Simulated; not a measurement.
# C3H5Cl: single points with varied inputs

Aim: run C3H5Cl under a spread of inputs, and see what each costs and gives.

Program: an electronic-structure code, Gaussian basis. Level of theory: the settings change from run to run. These are calculated values, not measurements.

## Step 1: The relaxed structure

An earlier PBE0-D4 in a triple-zeta def2 set relaxation fixed the geometry.

SMILES `C/C=C/Cl`, 9 atoms, charge 0, spin multiplicity 1.

Atoms are counted from 1 here; the program's logs count them from 0.

Bond lengths: C1–C2 1.489 Å, C1–H5 1.094 Å, C1–H6 1.091 Å, C1–H7 1.094 Å, C2–C3 1.323 Å, C2–H8 1.086 Å, C3–Cl4 1.723 Å, C3–H9 1.083 Å. Angles: C2–C1–H5 110.9°, C2–C1–H6 111.7°, C2–C1–H7 110.9°, H5–C1–H6 108.2°, H5–C1–H7 106.8°, H6–C1–H7 108.2°, C1–C2–C3 123.3°, C1–C2–H8 117.8°, C3–C2–H8 118.8°, C2–C3–Cl4 123.4°, C2–C3–H9 123.5°, Cl4–C3–H9 113.1°.

## Step 2: SPW92/x2c-TZVPPall

Options: multiplicity 3.

in.yaml

```yaml
crystal:
  periodic: [false, false, false]
  atoms:
    - {symbol: C, position_ang: [0.052195, 1.190327, 0.041919]}
    - {symbol: C, position_ang: [-0.265485, -0.228792, 0.362745]}
    - {symbol: C, position_ang: [0.180331, -1.252027, -0.346975]}
    - {symbol: Cl, position_ang: [-0.187022, -2.894204, 0.023955]}
    - {symbol: H, position_ang: [-0.862172, 1.762360, -0.142643]}
    - {symbol: H, position_ang: [0.689070, 1.271278, -0.840666]}
    - {symbol: H, position_ang: [0.564929, 1.673824, 0.879001]}
    - {symbol: H, position_ang: [-0.896101, -0.424811, 1.225360]}
    - {symbol: H, position_ang: [0.812757, -1.144156, -1.219896]}
basis:
  gaussian: {orbitals: x2c-TZVPPall}
magnetization: {spin_polarized: true, initial_magnetization: 2}
hamiltonian: {xc: {name: SPW92}}
```

Run with:

```
dft run in.yaml --threads 2 --pin off --events-out ev --progress --plain --max-ram 32768MiB --backend cpu
```

What it wrote:

```text
Functional definition: SPW92
  name "SPW92"
  cite "Dirac, Proc. Camb. Phil. Soc. 26, 376 (1930) doi:10.1017/S0305004100016108"
  cite "Slater, Phys. Rev. 81, 385 (1951) doi:10.1103/PhysRev.81.385"
  cite "Perdew & Wang, Phys. Rev. B 45, 13244 (1992) doi:10.1103/PhysRevB.45.13244"
  exchange = slater_x
  correlation = pw_c
1132 factors; their error is unknown
mean field evaluation 1: about -15649.7410 eV, gradient 7.5e1 eV
mean field evaluation 2: about -15361.2375 eV, gradient 2.2e2 eV
mean field evaluation 4: about -15673.6995 eV, gradient 2.8e1 eV
mean field evaluation 8: about -15680.6612 eV, gradient 4.5e-1 eV
mean field evaluation 16: about -15680.6382 eV, gradient 1.4e-3 eV
mean field -15680.63823086 eV, -576.2528262659 hartree, gradient 5.9e-5 eV, S^2 2.003609; 1 other end points of the search recorded, 0 dependent functions left out
reference -15680.63826578 eV, -576.2528275490 hartree; 21, 19 occupied and 184, 186 virtual orbitals, 1132 factors
Total energy: -15680.63826578 eV, -576.2528275490 hartree
Relativity: scalar
```

Wall time 6 s (2 threads, shared host).

⟨S²⟩ 2.004.

## Step 3: revPBE0/pcseg-2

This run has finite nuclei, D4 dispersion, the search for lower states set to full.

in.yaml, as its differences from that of step 2:

```diff
@@ -13,4 +13,4 @@
 basis:
-  gaussian: {orbitals: x2c-TZVPPall}
-magnetization: {spin_polarized: true, initial_magnetization: 2}
-hamiltonian: {xc: {name: SPW92}}
+  gaussian: {orbitals: pcseg-2, nuclear_model: gaussian}
+hamiltonian: {xc: {name: revPBE0}, dispersion: d4}
+scf: {lower_state_search: full}
```

Launched as before.

What it wrote, cut to the lines that bear on the results:

```text
Functional definition: revPBE0
  name "revPBE0"
  cite "Zhang & Yang, Phys. Rev. Lett. 80, 890 (1998) doi:10.1103/PhysRevLett.80.890"
  cite "Adamo & Barone, J. Chem. Phys. 110, 6158 (1999) doi:10.1063/1.478522"
  cite "Perdew, Burke & Ernzerhof, Phys. Rev. Lett. 77, 3865 (1996) doi:10.1103/PhysRevLett.77.3865"
[...]
1013 factors; their error is unknown
[...]
mean field -15713.15282077 eV, -577.4477154057 hartree, gradient 3.2e-5 eV, S^2 0.000000; 0 other end points of the search recorded, 0 dependent functions left out
reference -15713.15286249 eV, -577.4477169389 hartree; 20, 20 occupied and 174, 174 virtual orbitals, 1013 factors
Total energy: -15713.52427429 eV, -577.4613660708 hartree
```

Run time: 3.6 s. Hardware: 2 threads, shared host; peak memory 0.41 GiB.

## Step 4: wB97X/cc-pVTZ-DK

Options: the search for lower states set to off.

in.yaml, as its differences from that of step 3:

```diff
@@ -13,4 +13,4 @@
 basis:
-  gaussian: {orbitals: pcseg-2, nuclear_model: gaussian}
-hamiltonian: {xc: {name: revPBE0}, dispersion: d4}
-scf: {lower_state_search: full}
+  gaussian: {orbitals: cc-pVTZ-DK}
+hamiltonian: {xc: {name: wB97X}}
+scf: {lower_state_search: off}
```

The command is unchanged.

What it wrote, cut to the lines that bear on the results:

```text
Functional definition: wB97X
  name "wB97X"
  cite "Chai & Head-Gordon, J. Chem. Phys. 128, 084106 (2008) doi:10.1063/1.2834918"
  cite "Becke, J. Chem. Phys. 107, 8554 (1997) doi:10.1063/1.475007"
[...]
  # The coefficients of nought are those of the uniform gas.
[...]
      + exact_x_lr(omega)
[...]
      + integral(e_c_pw_opposite_spin*poly(b97_u_opposite, 1, cos1, cos2, cos3, cos4))
[...]
1082 factors; their error is unknown
261 factors; integrals over basis functions are off by at most 3.1e-5 eV
[...]
mean field -15755.37862199 eV, -578.9994849788 hartree, gradient 9.3e-6 eV, S^2 0.000000; 0 other end points of the search recorded, 0 dependent functions left out
reference -15755.37859287 eV, -578.9994839086 hartree; 20, 20 occupied and 174, 174 virtual orbitals, 1082 factors
Total energy: -15755.37859287 eV, -578.9994839086 hartree
Relativity: scalar
Checks for a lower state left out: stability, starts, cluster_reference, orbital_swaps, neighbouring_geometries, increment
```

Wall time 6.5 s (2 threads, shared host); peak memory 0.38 GiB.

## Step 5: PBEsol/aug-cc-pVDZ

This run has multiplicity 3, restricted open-shell orbitals, coordinates scaled by 1.05.

in.yaml

```yaml
crystal:
  periodic: [false, false, false]
  atoms:
    - {symbol: C, position_ang: [0.054805, 1.249843, 0.044014]}
    - {symbol: C, position_ang: [-0.278759, -0.240232, 0.380883]}
    - {symbol: C, position_ang: [0.189347, -1.314628, -0.364324]}
    - {symbol: Cl, position_ang: [-0.196374, -3.038914, 0.025153]}
    - {symbol: H, position_ang: [-0.905280, 1.850478, -0.149776]}
    - {symbol: H, position_ang: [0.723524, 1.334842, -0.882699]}
    - {symbol: H, position_ang: [0.593175, 1.757515, 0.922951]}
    - {symbol: H, position_ang: [-0.940906, -0.446051, 1.286628]}
    - {symbol: H, position_ang: [0.853395, -1.201364, -1.280891]}
basis:
  gaussian: {orbitals: aug-cc-pVDZ}
magnetization: {spin_polarized: false, initial_magnetization: 2}
hamiltonian: {xc: {name: PBEsol}}
output: {forces: true}
```

Launched as before.

What it wrote, cut to the lines that bear on the results:

```text
Functional definition: PBEsol
  name "PBEsol"
  cite "Perdew et al., Phys. Rev. Lett. 100, 136406 (2008) doi:10.1103/PhysRevLett.100.136406"
  cite "Perdew, Burke & Ernzerhof, Phys. Rev. Lett. 77, 3865 (1996) doi:10.1103/PhysRevLett.77.3865"
  parent pbesol
[...]
1343 factors; their error is unknown
[...]
mean field -15668.83157420 eV, -575.8189396365 hartree, gradient 2.5e-5 eV, S^2 2.000000; 4 other end points of the search recorded, 0 dependent functions left out
[...]
reference -15668.83166855 eV, -575.8189431036 hartree; 21, 19 occupied and 120, 122 virtual orbitals, 1343 factors
Total energy: -15668.83166855 eV, -575.8189431036 hartree
Atom 0 at     0.054805     1.249843     0.044014 Å, force    -0.108283    -1.225144     0.044943 eV/Å
Atom 1 at    -0.278759    -0.240232     0.380883 Å, force    -2.456165     5.327200     3.882305 eV/Å
Atom 2 at     0.189347    -1.314628    -0.364324 Å, force     2.529974    -5.218742    -3.975957 eV/Å
Atom 3 at    -0.196374    -3.038914     0.025153 Å, force     0.322877     2.150774    -0.265486 eV/Å
Atom 4 at    -0.905280     1.850478    -0.149776 Å, force     0.811047    -0.476940     0.171420 eV/Å
Atom 5 at     0.723524     1.334842    -0.882699 Å, force    -0.629521    -0.110995     0.869843 eV/Å
Atom 6 at     0.593175     1.757515     0.922951 Å, force    -0.458959    -0.397632    -0.738147 eV/Å
Atom 7 at    -0.940906    -0.446051     1.286628 Å, force     0.692319     0.319902    -0.937973 eV/Å
Atom 8 at     0.853395    -1.201364    -1.280891 Å, force    -0.703290    -0.368424     0.949051 eV/Å
Dipole moment:     0.046499     0.319348    -0.037361 e Å
```

It took 26 s on 2 threads, shared host.

Largest force 7.034 eV/Å, dipole 1.56 D.

## Step 6: revPBE/aug-cc-pVDZ

in.yaml

```yaml
crystal:
  periodic: [false, false, false]
  atoms:
    - {symbol: C, position_ang: [0.052195, 1.190327, 0.041919]}
    - {symbol: C, position_ang: [-0.265485, -0.228792, 0.362745]}
    - {symbol: C, position_ang: [0.180331, -1.252027, -0.346975]}
    - {symbol: Cl, position_ang: [-0.187022, -2.894204, 0.023955]}
    - {symbol: H, position_ang: [-0.862172, 1.762360, -0.142643]}
    - {symbol: H, position_ang: [0.689070, 1.271278, -0.840666]}
    - {symbol: H, position_ang: [0.564929, 1.673824, 0.879001]}
    - {symbol: H, position_ang: [-0.896101, -0.424811, 1.225360]}
    - {symbol: H, position_ang: [0.812757, -1.144156, -1.219896]}
basis:
  gaussian: {orbitals: aug-cc-pVDZ}
hamiltonian: {xc: {name: revPBE}}
output: {forces: true}
```

Launched as before.

What it wrote, cut to the lines that bear on the results:

```text
Functional definition: revPBE
  name "revPBE"
  cite "Zhang & Yang, Phys. Rev. Lett. 80, 890 (1998) doi:10.1103/PhysRevLett.80.890"
  cite "Perdew, Burke & Ernzerhof, Phys. Rev. Lett. 77, 3865 (1996) doi:10.1103/PhysRevLett.77.3865"
[...]
1343 factors; their error is unknown
[...]
mean field -15712.04903189 eV, -577.4071519125 hartree, gradient 2.5e-5 eV, S^2 0.000000; 0 other end points of the search recorded, 0 dependent functions left out
[...]
reference -15712.04913485 eV, -577.4071556963 hartree; 20, 20 occupied and 121, 121 virtual orbitals, 1343 factors
Total energy: -15712.04913485 eV, -577.4071556963 hartree
Atom 0 at     0.052195     1.190327     0.041919 Å, force     0.002973     0.052369     0.000497 eV/Å
Atom 1 at    -0.265485    -0.228792     0.362745 Å, force    -0.286945     0.681672     0.459153 eV/Å
Atom 2 at     0.180331    -1.252027    -0.346975 Å, force     0.318754    -0.349021    -0.475731 eV/Å
Atom 3 at    -0.187022    -2.894204     0.023955 Å, force    -0.163170    -0.914169     0.149116 eV/Å
Atom 4 at    -0.862172     1.762360    -0.142643 Å, force    -0.397426     0.274673    -0.079184 eV/Å
Atom 5 at     0.689070     1.271278    -0.840666 Å, force     0.281457     0.063726    -0.387473 eV/Å
Atom 6 at     0.564929     1.673824     0.879001 Å, force     0.223790     0.236255     0.365682 eV/Å
Atom 7 at    -0.896101    -0.424811     1.225360 Å, force    -0.302585    -0.058384     0.417191 eV/Å
Atom 8 at     0.812757    -1.144156    -1.219896 Å, force     0.323152     0.012880    -0.449251 eV/Å
Dipole moment:     0.045573     0.393272    -0.029708 e Å
```

Wall time 3.3 s (2 threads, shared host).

Largest force 0.941 eV/Å, dipole 1.91 D.

## Step 7: PBE/x2c-TZVPPall

Set apart from the defaults: finite nuclei, D3(BJ) dispersion.

in.yaml, as its differences from that of step 6:

```diff
@@ -13,4 +13,4 @@
 basis:
-  gaussian: {orbitals: aug-cc-pVDZ}
-hamiltonian: {xc: {name: revPBE}}
+  gaussian: {orbitals: x2c-TZVPPall, nuclear_model: gaussian}
+hamiltonian: {xc: {name: PBE}, dispersion: d3bj}
 output: {forces: true}
```

The command is unchanged.

What it wrote, cut to the lines that bear on the results:

```text
Functional definition: PBE
  name "PBE"
  cite "Perdew, Burke & Ernzerhof, Phys. Rev. Lett. 77, 3865 (1996) doi:10.1103/PhysRevLett.77.3865"
  parent pbe
[...]
1132 factors; their error is unknown
[...]
mean field -15746.77506227 eV, -578.6833099910 hartree, gradient 1.5e-5 eV, S^2 0.000000; 0 other end points of the search recorded, 0 dependent functions left out
[...]
reference -15746.77510028 eV, -578.6833113879 hartree; 20, 20 occupied and 185, 185 virtual orbitals, 1132 factors
Total energy: -15746.94520194 eV, -578.6895625085 hartree
Relativity: scalar
Atom 0 at     0.052195     1.190327     0.041919 Å, force    -0.010598    -0.033889     0.011993 eV/Å
Atom 1 at    -0.265485    -0.228792     0.362745 Å, force    -0.119692     0.356569     0.197935 eV/Å
Atom 2 at     0.180331    -1.252027    -0.346975 Å, force     0.126846    -0.243242    -0.199052 eV/Å
Atom 3 at    -0.187022    -2.894204     0.023955 Å, force    -0.058504    -0.349030     0.051787 eV/Å
Atom 4 at    -0.862172     1.762360    -0.142643 Å, force    -0.172753     0.133301    -0.034286 eV/Å
Atom 5 at     0.689070     1.271278    -0.840666 Å, force     0.126916     0.025202    -0.174935 eV/Å
Atom 6 at     0.564929     1.673824     0.879001 Å, force     0.098180     0.116615     0.159829 eV/Å
Atom 7 at    -0.896101    -0.424811     1.225360 Å, force    -0.131127    -0.030657     0.180473 eV/Å
Atom 8 at     0.812757    -1.144156    -1.219896 Å, force     0.140732     0.025130    -0.193745 eV/Å
Dipole moment:     0.042524     0.362383    -0.028110 e Å
```

Run time: 3.5 s. Hardware: 2 threads, shared host.

Largest force 0.425 eV/Å, dipole 1.76 D.

[end of part 1 of 2]
